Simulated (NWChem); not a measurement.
**NOF (nitrosyl fluoride): B3LYP/6-31G(d) (spherical functions)**

What is the vertical ionisation energy of NOF (nitrosyl fluoride) at B3LYP/6-31G* (spherical functions)? 

The results are computed with NWChem 7.3.0.

3 further runs of the same task are left out: 3 set aside as unsound or not needed. Runs told in other sessions of the task aren't counted.

**Experimental background.**

From NIST CCCBDB; in doubt, as an older value, an estimate or one at odds with other calculations, for the gas: dipole moment 1.81 D.

The runs below are set against these values where they give the same quantity.

### 1 Starting point

NOF has 3 atoms, charge 0, and is taken as a singlet. As SMILES, `O=NF`. The shape is that of a PBE0-D4/def2-TZVP optimisation.

Bond lengths: O1–N2 1.127 Å, N2–F3 1.483 Å. Angles: O1–N2–F3 110.4°.

### 2 Energy and forces at B3LYP/6-31G(d) (spherical functions)

Contents of mol.nw:

```
start mol
memory stack 880 mb heap 220 mb global 1100 mb

geometry units angstroms noautosym nocenter noautoz
 O      0.868350     0.242970     0.504740
 N      0.148930    -0.482540     0.029910
 F     -1.017290     0.239580    -0.534650
end

basis spherical bse
 O library 6-31G*
 N library 6-31G*
 F library 6-31G*
end

dft
 xc b3lyp
 grid xfine
 convergence energy 1e-08
 iterations 100
 mulliken
 print medium
end

task dft gradient
```

On the command line:

```bash
$ nwchem mol.nw > mol.out
```

Output, cut to the lines that bear on the results:

```text
[...]
          Wavefunction type:  closed shell.
          No. of atoms     :     3
          No. of electrons :    24
[...]
          Charge           :     0
          Spin multiplicity:     1
[...]
          AO basis - number of functions:    42
[...]
              XC Information
              --------------
                         B3LYP Method XC Potential
                     Hartree-Fock (Exact) Exchange  0.200
                        Slater Exchange Functional  0.800 local
                    Becke 1988 Exchange Functional  0.720 non-local
              Lee-Yang-Parr Correlation Functional  0.810
                  VWN I RPA Correlation Functional  0.190 local
[...]
 d= 0,ls=0.0,diis     1   -229.5470965955 -2.96D+02  4.78D-02  1.33D+00     1.1
[...]
 d= 0,ls=0.0,diis    10   -229.6972370923 -8.17D-09  2.25D-06  2.67D-08     5.3
         Total DFT energy =     -229.697237092335
      One electron energy =     -448.262193085127
           Coulomb energy =      177.919723700344
    Exchange-Corr. energy =      -25.827694217338
 Nuclear repulsion energy =       66.472926509786
[...]
      Total Density - Mulliken Population Analysis
     ---------------------------------------------
    Atom       Charge   Shell Charges
 -----------   ------   -------------------------------------------------------
    1 O    8     8.09   2.00  0.96  2.85  0.91  1.34  0.05
    2 N    7     6.61   2.00  0.94  2.10  0.80  0.66  0.10
    3 F    9     9.30   2.00  0.95  3.25  1.04  2.05  0.02
[...]
  wavefunction    = closed shell
                         DFT ENERGY GRADIENTS
    atom               coordinates                        gradient
                 x          y          z           x          y          z
   1 O       1.640944   0.459147   0.953820   -0.032879  -0.031455  -0.021517
   2 N       0.281437  -0.911868   0.056522    0.026805   0.034167   0.018463
   3 F      -1.922399   0.452741  -1.010342    0.006074  -0.002712   0.003054
[...]
```

It took 8.1 s on 1 thread of Intel Xeon Platinum 8375C at 2.90GHz (Ice Lake), shared host; peak memory 0.12 GiB.

### 3 The doublet cation: the energy at UB3LYP/6-31G(d) (spherical functions)

Contents of fno.nw:

```
start fno
title "FNO energy"
memory total 2200 mb
charge 1

geometry units angstroms noautosym nocenter noautoz
 O      0.868350     0.242970     0.504740
 N      0.148930    -0.482540     0.029910
 F     -1.017290     0.239580    -0.534650
end

basis spherical bse
 O library 6-31G*
 N library 6-31G*
 F library 6-31G*
end

dft
 xc b3lyp
 mult 2
 grid xfine
 convergence energy 1e-08
 maxiter 100
 mulliken
 print medium
end

task dft energy
```

On the command line:

```bash
$ nwchem fno.nw > fno.out
```

Output, cut to the lines that bear on the results:

```text
[...]
          Wavefunction type:  spin polarized.
          No. of atoms     :     3
          No. of electrons :    23
[...]
          Charge           :     1
          Spin multiplicity:     2
[...]
          AO basis - number of functions:    42
[...]
              XC Information
              --------------
                         B3LYP Method XC Potential
                     Hartree-Fock (Exact) Exchange  0.200
                        Slater Exchange Functional  0.800 local
                    Becke 1988 Exchange Functional  0.720 non-local
              Lee-Yang-Parr Correlation Functional  0.810
                  VWN I RPA Correlation Functional  0.190 local
[...]
 d= 0,ls=0.0,diis     1   -228.9404357910 -2.95D+02  3.60D-02  6.37D-01     0.9
[...]
 d= 0,ls=0.0,diis    16   -229.2270123654 -6.72D-09  5.73D-07  6.45D-11    12.5
[...]
         Total DFT energy =     -229.227012365390
      One electron energy =     -438.660285759034
           Coulomb energy =      168.296584844254
    Exchange-Corr. energy =      -25.336237960396
 Nuclear repulsion energy =       66.472926509786
[...]
      Total Density - Mulliken Population Analysis
     ---------------------------------------------
    Atom       Charge   Shell Charges
 -----------   ------   -------------------------------------------------------
    1 O    8     7.75   2.00  1.01  2.72  0.91  1.06  0.05
    2 N    7     6.28   2.00  0.96  2.08  0.64  0.50  0.10
    3 F    9     8.97   2.00  0.99  3.16  1.02  1.78  0.02
[...]
      <S2> =      0.7647 (Exact =     0.7500)
[...]
```

It took 13 s on 1 thread of Intel Xeon Platinum 8375C at 2.90GHz (Ice Lake), shared host; peak memory 0.12 GiB.

### 4 Outcome

At B3LYP/6-31G* (spherical functions):

```
                                          quantity          value
                         singlet NOF: total energy  -229.69724 Eh
                        singlet NOF: dipole moment         1.11 D
                          singlet NOF: HOMO energy       -9.02 eV
                          singlet NOF: LUMO energy       -3.14 eV
                        singlet NOF: HOMO–LUMO gap        5.88 eV
             singlet NOF: largest force on an atom     2.588 eV/Å
                      doublet cation: total energy  -229.22701 Eh
doublet cation: HOMO energy (highest over α and β)      -20.74 eV
 doublet cation: LUMO energy (lowest over α and β)      -16.56 eV
                              doublet cation: ⟨S²⟩          0.765
vertical ionisation energy (to the doublet cation)      12.795 eV
```

In words: Removing an electron at fixed nuclei costs 12.80 eV (295 kcal/mol). The largest force (singlet NOF) is 2.59 eV/Å: the shape isn't a stationary point for this species at this level. The negative HOMO energy of the first species, 9.02 eV, lies 3.78 eV below that difference. Mulliken charges (singlet NOF) run from -0.30 on F3 to +0.39 on N2. At B3LYP/6-31G*: Experiment gives 1.81 D for the dipole moment (NIST CCCBDB; in doubt, as an older value, an estimate or one at odds with other calculations), so the computed value is 0.70 D (39 %) too low. Mulliken charges (doublet cation) run from +0.03 on F3 to +0.72 on N2.
